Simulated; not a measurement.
Problem. W (bcc (W type), Im-3m) is relaxed with PBE+D3(BJ) in a plane-wave PAW code. What lattice parameters of the conventional cell result?

Solution. a = 3.159 Å.

Measured, for comparison: a (Å) 3.160 [static lattice; 0 K; as given in Daniel Mejia-Rodriguez, S. B. Trickey, Physical review. B. (2018), arXiv:1807.09216] against 3.159. The calculation is for a static lattice.

The cell was relaxed with PBE+D3(BJ) under the symmetry of its start. No spin polarisation was allowed. The pairwise dispersion correction was not fitted to metals. Scalar-relativistic: spin–orbit coupling is off unless named, which matters more the heavier the elements.

Potentials: the later of the program's two PAW sets.
